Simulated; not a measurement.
# PH2+ (singlet): one geometry, many settings at distance P1–H3 = 1.754 Å, part 2 of 2

Gaussian basis; the settings change from run to run. Earlier steps stand in the parts before.

## Step 5: MRCISD+Q(relaxed)(4,8)/6-31G

Input file in.yaml:

```yaml
crystal:
  periodic: [false, false, false]
  atoms:
    - {symbol: P, position_ang: [0.000000, -0.067737, -0.007121]}
    - {symbol: H, position_ang: [0.000000, 0.927658, -1.032677]}
    - {symbol: H, position_ang: [0.000000, 1.153880, 1.251516]}
basis:
  gaussian: {orbitals: 6-31G}
total_charge: 1
correlation: {method: fic_mrcisd_q_relaxed, electrons: outside_noble_gas, active_space: {window: {electrons: 4, orbitals: 8}, states: [{multiplicity: 1, weights: [1, 1, 1]}, {multiplicity: 3, weights: [1]}], root: 1}}
```

The run is started by

```
dft run in.yaml --threads 1 --pin off --events-out ev --progress --plain --max-ram 2393MiB
```

The program printed:

```text
Functional definition: HF
  name "HF"
  cite "Fock, Z. Phys. 61, 126 (1930) doi:10.1007/BF01340294"
  parent pbe
  exchange = exact_x
  correlation = 0
336 factors; integrals over basis functions are off by at most 6.2e-8 eV
mean field evaluation 1: about -9290.8567 eV, gradient 4.9e0 eV
mean field evaluation 2: about -9290.8563 eV, gradient 4.9e0 eV
mean field evaluation 4: about -9290.9625 eV, gradient 2.1e-1 eV
mean field evaluation 8: about -9290.9629 eV, gradient 1.5e-5 eV
mean field -9290.96293448 eV, -341.4365902011 hartree, gradient 1.4e-6 eV, S^2 0.000000; 0 other end points of the search recorded, 0 dependent functions left out; unrestricted orbitals would lower it
reference -9290.96293448 eV, -341.4365902011 hartree; 8, 8 occupied and 9, 9 virtual orbitals, 336 factors
state -9292.29294985 eV, -341.4854673645 hartree
state -9290.01070151 eV, -341.4015962851 hartree
state -9288.22239427 eV, -341.3358772062 hartree
contracted CI cycle   1: correlation 0.00000000 eV, 0.0000000000 hartree, residual 5.63e0 eV
contracted CI cycle   2: correlation -0.67167064 eV, -0.0246834407 hartree, residual 2.19e0 eV
contracted CI cycle   3: correlation -0.76095750 eV, -0.0279646723 hartree, residual 8.40e-1 eV
contracted CI cycle   4: correlation -0.77302745 eV, -0.0284082349 hartree, residual 3.14e-1 eV
contracted CI cycle   5: correlation -0.77506197 eV, -0.0284830020 hartree, residual 1.43e-1 eV
contracted CI cycle   6: correlation -0.77550136 eV, -0.0284991495 hartree, residual 6.11e-2 eV
contracted CI cycle   7: correlation -0.77558133 eV, -0.0285020882 hartree, residual 2.37e-2 eV
contracted CI cycle   8: correlation -0.77559190 eV, -0.0285024766 hartree, residual 7.66e-3 eV
contracted CI cycle   9: correlation -0.77559311 eV, -0.0285025211 hartree, residual 2.62e-3 eV
contracted CI cycle  10: correlation -0.77559325 eV, -0.0285025263 hartree, residual 9.88e-4 eV
state -9292.29294985 eV, -341.4854673645 hartree; corrected -9293.08705342 eV, -341.5146501326 hartree
contracted CI cycle   1: correlation 0.00000000 eV, 0.0000000000 hartree, residual 5.90e0 eV
contracted CI cycle   2: correlation -0.80322374 eV, -0.0295179282 hartree, residual 2.14e0 eV
contracted CI cycle   3: correlation -0.88992309 eV, -0.0327040702 hartree, residual 7.90e-1 eV
contracted CI cycle   4: correlation -0.90167131 eV, -0.0331358096 hartree, residual 2.85e-1 eV
contracted CI cycle   5: correlation -0.90355541 eV, -0.0332050490 hartree, residual 1.15e-1 eV
contracted CI cycle   6: correlation -0.90391733 eV, -0.0332183492 hartree, residual 5.82e-2 eV
contracted CI cycle   7: correlation -0.90401698 eV, -0.0332220114 hartree, residual 3.42e-2 eV
contracted CI cycle   8: correlation -0.90405450 eV, -0.0332233899 hartree, residual 2.30e-2 eV
contracted CI cycle   9: correlation -0.90406712 eV, -0.0332238537 hartree, residual 1.16e-2 eV
contracted CI cycle  10: correlation -0.90407003 eV, -0.0332239610 hartree, residual 4.57e-3 eV
contracted CI cycle  11: correlation -0.90407046 eV, -0.0332239767 hartree, residual 1.73e-3 eV
contracted CI cycle  12: correlation -0.90407052 eV, -0.0332239788 hartree, residual 6.01e-4 eV
state -9290.01070151 eV, -341.4015962851 hartree; corrected -9290.94082461 eV, -341.4357776786 hartree
contracted CI cycle   1: correlation -0.00000000 eV, -0.0000000000 hartree, residual 6.32e0 eV
contracted CI cycle   2: correlation -0.98470453 eV, -0.0361872239 hartree, residual 2.28e0 eV
contracted CI cycle   3: correlation -1.10826720 eV, -0.0407280683 hartree, residual 1.79e0 eV
contracted CI cycle   4: correlation -1.29587706 eV, -0.0476226036 hartree, residual 3.12e0 eV
contracted CI cycle   5: correlation -1.06477416 eV, -0.0391297287 hartree, residual 1.31e0 eV
contracted CI cycle   6: correlation -1.09121403 eV, -0.0401013759 hartree, residual 5.80e-1 eV
contracted CI cycle   7: correlation -1.10139592 eV, -0.0404755534 hartree, residual 5.83e-1 eV
contracted CI cycle   8: correlation -1.08035077 eV, -0.0397021583 hartree, residual 1.55e0 eV
contracted CI cycle   9: correlation -1.09711481 eV, -0.0403182256 hartree, residual 3.29e-1 eV
contracted CI cycle  10: correlation -1.09881806 eV, -0.0403808188 hartree, residual 1.82e-1 eV
contracted CI cycle  11: correlation -1.10116353 eV, -0.0404670135 hartree, residual 3.99e-1 eV
contracted CI cycle  12: correlation -1.09863784 eV, -0.0403741959 hartree, residual 2.17e-1 eV
contracted CI cycle  13: correlation -1.09917879 eV, -0.0403940755 hartree, residual 1.01e-1 eV
contracted CI cycle  14: correlation -1.09940087 eV, -0.0404022366 hartree, residual 8.11e-2 eV
contracted CI cycle  15: correlation -1.09878312 eV, -0.0403795348 hartree, residual 2.73e-1 eV
contracted CI cycle  16: correlation -1.09930857 eV, -0.0403988447 hartree, residual 5.60e-2 eV
contracted CI cycle  17: correlation -1.09936328 eV, -0.0404008554 hartree, residual 2.22e-2 eV
contracted CI cycle  18: correlation -1.09938382 eV, -0.0404016100 hartree, residual 4.57e-2 eV
contracted CI cycle  19: correlation -1.09935192 eV, -0.0404004380 hartree, residual 3.41e-2 eV
contracted CI cycle  20: correlation -1.09936726 eV, -0.0404010016 hartree, residual 1.34e-2 eV
contracted CI cycle  21: correlation -1.09937030 eV, -0.0404011134 hartree, residual 8.62e-3 eV
contracted CI cycle  22: correlation -1.09913291 eV, -0.0403923894 hartree, residual 9.71e-1 eV
contracted CI cycle  23: correlation -1.09936956 eV, -0.0404010860 hartree, residual 7.90e-3 eV
contracted CI cycle  24: correlation -1.09937046 eV, -0.0404011194 hartree, residual 4.68e-3 eV
contracted CI cycle  25: correlation -1.09937102 eV, -0.0404011397 hartree, residual 4.28e-3 eV
contracted CI cycle  26: correlation -1.09937035 eV, -0.0404011152 hartree, residual 5.10e-3 eV
contracted CI cycle  27: correlation -1.09937073 eV, -0.0404011291 hartree, residual 2.40e-3 eV
contracted CI cycle  28: correlation -1.09937084 eV, -0.0404011332 hartree, residual 9.88e-4 eV
state -9288.22239427 eV, -341.3358772062 hartree; corrected -9289.36176138 eV, -341.3777481752 hartree
state -9291.21180663 eV, -341.4457360841 hartree
contracted CI cycle   1: correlation 0.00000000 eV, 0.0000000000 hartree, residual 5.89e0 eV
contracted CI cycle   2: correlation -0.92281271 eV, -0.0339127417 hartree, residual 2.39e0 eV
contracted CI cycle   3: correlation -1.06430501 eV, -0.0391124876 hartree, residual 1.11e0 eV
contracted CI cycle   4: correlation -1.09345053 eV, -0.0401835659 hartree, residual 4.84e-1 eV
contracted CI cycle   5: correlation -1.09941579 eV, -0.0404027850 hartree, residual 2.29e-1 eV
contracted CI cycle   6: correlation -1.10076222 eV, -0.0404522655 hartree, residual 1.02e-1 eV
contracted CI cycle   7: correlation -1.10100013 eV, -0.0404610087 hartree, residual 4.26e-2 eV
contracted CI cycle   8: correlation -1.10105214 eV, -0.0404629199 hartree, residual 2.31e-2 eV
contracted CI cycle   9: correlation -1.10106662 eV, -0.0404634518 hartree, residual 1.17e-2 eV
contracted CI cycle  10: correlation -1.10107004 eV, -0.0404635776 hartree, residual 4.99e-3 eV
contracted CI cycle  11: correlation -1.10107057 eV, -0.0404635971 hartree, residual 2.01e-3 eV
contracted CI cycle  12: correlation -1.10107065 eV, -0.0404636001 hartree, residual 7.49e-4 eV
state -9291.21180663 eV, -341.4457360841 hartree; corrected -9292.37689024 eV, -341.4885521170 hartree
Total energy: -9290.94082461 eV, -341.4357776786 hartree
```

It took 3.9 s on 1 thread of Arm Neoverse V2, shared host.

From the report: 400 determinants; active occupations (of the averaged states) 1.70, 1.45, 0.75, 0.07, 0.02, 0.00, 0.00, 0.00.

## Step 6: BCCD on UHF/pcseg-2

Input file in.yaml:

```yaml
crystal:
  periodic: [false, false, false]
  atoms:
    - {symbol: P, position_ang: [0.000000, -0.067737, -0.007121]}
    - {symbol: H, position_ang: [0.000000, 0.927658, -1.032677]}
    - {symbol: H, position_ang: [0.000000, 1.153880, 1.251516]}
basis:
  gaussian: {orbitals: pcseg-2}
total_charge: 1
magnetization: {spin_polarized: true, initial_magnetization: 0}
correlation: {method: bccd, electrons: outside_noble_gas}
accuracy: high
scf: {lower_state_search: off}
output: {forces: true}
```

The command is unchanged.

The program printed:

```text
Functional definition: HF
  name "HF"
  cite "Fock, Z. Phys. 61, 126 (1930) doi:10.1007/BF01340294"
  parent pbe
  exchange = exact_x
  correlation = 0
these checks for a lower state are left out or cut short: starts, cluster_reference, orbital_swaps, neighbouring_geometries, increment
962 factors; integrals over basis functions are off by at most 4.0e-9 eV
mean field evaluation 1: about -9292.6001 eV, gradient 5.5e0 eV
mean field evaluation 2: about -9292.5972 eV, gradient 5.5e0 eV
mean field evaluation 4: about -9292.8726 eV, gradient 3.3e-1 eV
mean field evaluation 8: about -9292.8740 eV, gradient 4.1e-4 eV
mean field evaluation 16: about -9292.9413 eV, gradient 6.0e-1 eV
mean field -9292.98439934 eV, -341.5108776646 hartree, gradient 1.0e-8 eV, S^2 0.404208; 1 other end points of the search recorded, 0 dependent functions left out
5 core orbitals not correlated: weight in the atoms' cores, before any rotation towards them, 1.000 or more for the frozen orbitals, at most 0.000 for the correlated occupied ones
reference -9292.98439934 eV, -341.5108776646 hartree; 3, 3 occupied and 54, 54 virtual orbitals, 962 factors
second order -2.99072316 eV of doubles, -0.00000000 eV of singles
cycle   1  -3.52903376 eV  change   -5.4e-1 eV  update   6.5e-2
cycle   2  -3.80232722 eV  change   -2.7e-1 eV  update   3.9e-2
cycle   3  -3.86446793 eV  change   -6.2e-2 eV  update   2.9e-2
cycle   4  -3.97249129 eV  change   -1.1e-1 eV  update   2.4e-2
cycle   5  -4.03905940 eV  change   -6.7e-2 eV  update   1.9e-2
cycle   6  -3.94799154 eV  change    9.1e-2 eV  update   1.4e-2
cycle   7  -4.07094861 eV  change   -1.2e-1 eV  update   8.7e-3
cycle   8  -4.02150576 eV  change    4.9e-2 eV  update   8.8e-3
cycle   9  -4.01347472 eV  change    8.0e-3 eV  update   3.2e-3
cycle  10  -4.00144439 eV  change    1.2e-2 eV  update   1.9e-3
cycle  11  -3.99816608 eV  change    3.3e-3 eV  update   5.1e-4
cycle  12  -3.99857538 eV  change   -4.1e-4 eV  update   1.9e-4
cycle  13  -3.99886922 eV  change   -2.9e-4 eV  update   1.1e-4
cycle  14  -3.99853705 eV  change    3.3e-4 eV  update   6.4e-5
cycle  15  -3.99877924 eV  change   -2.4e-4 eV  update   3.3e-5
cycle  16  -3.99870170 eV  change    7.8e-5 eV  update   1.7e-5
cycle  17  -3.99870177 eV  change   -7.7e-8 eV  update   6.6e-6
cycle  18  -3.99870194 eV  change   -1.7e-7 eV  update   3.2e-6
cycle  19  -3.99870207 eV  change   -1.3e-7 eV  update   1.2e-6
cycle  20  -3.99870174 eV  change    3.3e-7 eV  update   4.8e-7
cycle  21  -3.99870178 eV  change   -4.1e-8 eV  update   2.0e-7
cycle  22  -3.99870200 eV  change   -2.2e-7 eV  update   9.0e-8
cycle  23  -3.99870204 eV  change   -4.3e-8 eV  update   5.1e-8
cycle  24  -3.99870193 eV  change    1.1e-7 eV  update   5.0e-8
cycle  25  -3.99870183 eV  change    1.0e-7 eV  update   9.6e-8
cycle  26  -3.99870189 eV  change   -5.9e-8 eV  update   4.3e-8
cycle  27  -3.99870189 eV  change    2.1e-9 eV  update   1.7e-8
cycle  28  -3.99870189 eV  change   -2.7e-9 eV  update   8.6e-9
cycle  29  -3.99870190 eV  change   -4.1e-9 eV  update   5.5e-9
cycle  30  -3.99870190 eV  change   1.4e-10 eV  update   4.2e-9
cycle  31  -3.99870189 eV  change    2.2e-9 eV  update   3.6e-9
cycle  32  -3.99870189 eV  change    1.4e-9 eV  update   2.5e-9
cycle  33  -3.99870189 eV  change   8.2e-10 eV  update   1.1e-9
cycle  34  -3.99870189 eV  change   1.5e-10 eV  update  5.3e-10
the calculation of the forces begins
Total energy: -9296.98310123 eV, -341.6578272487 hartree
Atom 0 at     0.000000    -0.067737    -0.007121 Å, force    -0.000000     2.524032     2.242789 eV/Å
Atom 1 at     0.000000     0.927658    -1.032677 Å, force     0.000000    -0.170238     0.212860 eV/Å
Atom 2 at     0.000000     1.153880     1.251516 Å, force     0.000000    -2.353794    -2.455650 eV/Å
Dipole moment:     0.000000     0.184555     0.006691 e Å
Checks for a lower state left out: starts, cluster_reference, orbital_swaps, neighbouring_geometries, increment
```

It took 14 s on 1 thread of Arm Neoverse V2, shared host; peak memory 0.53 GiB.

From the report: ⟨S²⟩ of the determinant 0.404 (pure singlet: 0.00); correlation -3.9987 eV; largest double amplitude 0.10.

## Step 7: The runs in one table

```csv
level,correlated,functions,energy (eV),time
CCSDT(Q) on RHF/6-31G,all,17,-9293.1645,4.3 s
CCSDT(Q)/B on UHF/def2-SVPD,outside noble gas,40,-9293.6055,7.5 s
"MRCISD+Q(relaxed)(4,7)/def2-mTZVP",outside noble gas,28,-9295.8517,1.8 s
"MRCISD+Q(relaxed)(4,8)/6-31G (excited root 1 of an average)",outside noble gas,17,-9290.9408,3.9 s
BCCD on UHF/pcseg-2,outside noble gas,62,-9296.9831,14 s
```

## Step 8: What came out

What follows sums up all 2 parts.

```
quantity                                     value
    runs                                         5
quickest  MRCISD+Q(relaxed)(4,7)/def2-mTZVP, 1.8 s
 slowest                 BCCD on UHF/pcseg-2, 14 s
```

What this shows: Total energies in different bases, with other cores or another treatment of relativity can't be set against each other. BCCD on UHF/pcseg-2 took 8 times as long as MRCISD+Q(relaxed)(4,7)/def2-mTZVP; the jobs differ in more than the method.
